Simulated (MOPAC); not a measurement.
**PM6-D3H4 run of C2H5N (N-methylmethanimine)**

We compute a geometry optimisation of C2H5N (N-methylmethanimine). 

The calculation is run with MOPAC 23.2.5.

7 further runs of the same task are left out: 1 that didn't finish, 6 set aside as unsound or not needed.

**Measured values to compare with.**

NIST CCCBDB quotes, for the gas: dipole moment 1.53 D.

The runs below are set against these values where they give the same quantity.

### Step 1. The structure to begin with

C2H5N: 8 atoms, total charge 0, spin state singlet. SMILES: `C=NC`. All atoms were displaced at random from a relaxed shape. The run starts from this shape.

Bond lengths: C1–N2 1.281 Å, N2–C3 1.444 Å, C1–H4 1.087 Å, C1–H5 1.071 Å, C3–H6 1.096 Å, C3–H7 1.086 Å, C3–H8 1.103 Å. Angles: C1–N2–C3 118.7°, N2–C1–H4 121.6°, N2–C1–H5 119.8°, N2–C3–H6 113.4°, N2–C3–H7 109.1°, N2–C3–H8 109.0°, H4–C1–H5 118.4°, H6–C3–H7 110.4°, H6–C3–H8 107.4°, H7–C3–H8 107.4°.

### Step 2. A geometry optimisation at PM6-D3H4

Contents of job.mop:

```
PM6-D3H4 SINGLET CYCLES=300 EF GNORM=0.01 GRADIENTS DISP PRECISE THREADS=1 AUX(PRECISION=6)
PM6-D3H4 optimise

C     -0.731570     0.744039    -0.813779
N      0.443316     0.301305    -0.561928
C      0.626427    -0.574663     0.571058
H     -1.578546     0.506935    -0.175842
H     -0.882700     1.418495    -1.632444
H     -0.295605    -0.751726     1.137423
H      1.047033    -1.515803     0.227850
H      1.356214    -0.120323     1.261346
```

Started as:

```console
mopac job.mop
```

job.out:

```text
MOPAC v23.2.5
PM6-D3H4 CALCULATION RESULTS
[...]
 *  GNORM      - EXIT WHEN GRADIENT NORM DROPS BELOW 0.010
[...]
           Empirical Formula: C2 H5 N  =     8 atoms
      MOLECULAR POINT GROUP   :   Cs
[...]
 CYCLE:     1 TIME:   0.008 TIME LEFT:  2.00D  GRAD.:    58.762 HEAT:  29.55559
[...]
 CYCLE:    22 TIME:   0.008 TIME LEFT:  2.00D  GRAD.:     0.008 HEAT:  26.76298
[...]
     SCF FIELD WAS ACHIEVED
[...]
                              SUM =         26.76298 KCAL/MOL = FINAL HEAT OF FORMATION
          TOTAL ENERGY            =       -491.69363 EV
          ELECTRONIC ENERGY       =      -1429.27228 EV
          CORE-CORE REPULSION     =        937.57864 EV
          COSMO AREA              =         87.69 SQUARE ANGSTROMS
          COSMO VOLUME            =         69.65 CUBIC ANGSTROMS
          GRADIENT NORM           =          0.00756          =       0.00267 PER ATOM
          IONIZATION POTENTIAL    =          9.833979 EV
          HOMO LUMO ENERGIES (EV) =         -9.834  0.977
          NO. OF FILLED LEVELS    =          9
          MOLECULAR WEIGHT        =         43.0682         POINT GROUP:  Cs
[...]
                             CARTESIAN COORDINATES
   1    C       -0.746781900     0.760774330    -0.811902565
   2    N        0.424837484     0.299824268    -0.551711762
   3    C        0.642869430    -0.589892029     0.596317309
   4    H       -1.680320145     0.575820418    -0.263921025
   5    H       -0.839070998     1.423228028    -1.688780698
   6    H       -0.262930618    -0.823807607     1.203941347
   7    H        1.079158726    -1.540691619     0.189963384
   8    H        1.414196402    -0.096651133     1.245370562
           Empirical Formula: C2 H5 N  =     8 atoms
      MOLECULAR POINT GROUP   :   Cs
[...]
              NET ATOMIC CHARGES AND DIPOLE CONTRIBUTIONS
  ATOM NO.   TYPE          CHARGE      No. of ELECS.   s-Pop       p-Pop
    1          C          -0.185567        4.1856     1.13376     3.05181
    2          N          -0.221965        5.2220     1.70711     3.51485
    3          C          -0.368782        4.3688     1.09974     3.26905
    4          H           0.131215        0.8688     0.86879
    5          H           0.167776        0.8322     0.83222
    6          H           0.135267        0.8647     0.86473
    7          H           0.171023        0.8290     0.82898
    8          H           0.171033        0.8290     0.82897
 DIPOLE           X         Y         Z       TOTAL
 POINT-CHG.    -0.784    -0.323     0.690     1.093
 HYBRID        -0.724    -0.217     0.525     0.920
 SUM           -1.508    -0.540     1.215     2.010
[...]
 * JOB ENDED NORMALLY *
[...]
```

Run time: 0.14 s. Hardware: 1 thread of AMD EPYC 7R43 (Zen 3), shared host.

Steps, from the record of the run:

```
step  energy from the first frame kept (eV)  largest force (eV/Å)
   0                                 0.0000                1.4417
   1                                -0.0147                2.1127
   2                                -0.0726                1.1916
   3                                -0.0864                0.7134
   4                                -0.0952                0.2929
   5                                -0.0963                0.7055
   6                                -0.1057                0.3813
   7                                -0.1099                0.2239
   8                                -0.1132                0.2225
   9                                -0.1176                0.1501
  10                                -0.1194                0.1280
  11                                -0.1205                0.0616
  12                                -0.1208                0.0296
  13                                -0.1210                0.0167
  14                                -0.1210                0.0151
  15                                -0.1211                0.0123
  16                                -0.1211                0.0086
  17                                -0.1211                0.0083
  18                                -0.1211                0.0057
  19                                -0.1211                0.0010
  20                                -0.1211                0.0003
  21                                -0.1211                0.0001
```

After the run. Bond lengths: C1–N2 1.286 Å, N2–C3 1.469 Å, C1–H4 1.098 Å, C1–H5 1.103 Å, C3–H6 1.116 Å, C3–H7 1.122 Å, C3–H8 1.122 Å. Angles: C1–N2–C3 120.7°, N2–C1–H4 127.8°, N2–C1–H5 116.9°, N2–C3–H6 115.6°, N2–C3–H7 106.7°, N2–C3–H8 106.7°, H4–C1–H5 115.3°, H6–C3–H7 109.6°, H6–C3–H8 109.6°, H7–C3–H8 108.3°.

### Step 3. Summary of results

At PM6-D3H4:

```
               quantity          value
total energy at the end   -18.06941 Eh
          dipole moment         2.01 D
            HOMO energy       -9.83 eV
            LUMO energy        0.98 eV
          HOMO–LUMO gap       10.81 eV
      dispersion energy   -1.09 kJ/mol
      heat of formation  26.8 kcal/mol
```

**Reading.** At the final geometry: Bond lengths: C1–N2 1.286 Å, N2–C3 1.469 Å, C1–H4 1.098 Å, C1–H5 1.103 Å, C3–H6 1.116 Å, C3–H7 1.122 Å, C3–H8 1.122 Å. Angles: C1–N2–C3 120.7°, N2–C1–H4 127.8°, N2–C1–H5 116.9°, N2–C3–H6 115.6°, N2–C3–H7 106.7°, N2–C3–H8 106.7°, H4–C1–H5 115.3°, H6–C3–H7 109.6°, H6–C3–H8 109.6°, H7–C3–H8 108.3°. The optimisation took 21 steps and changed the energy by -0.121 eV. The measured dipole moment is 1.53 D (NIST CCCBDB); the computed value is 0.48 D (31 %) too high.
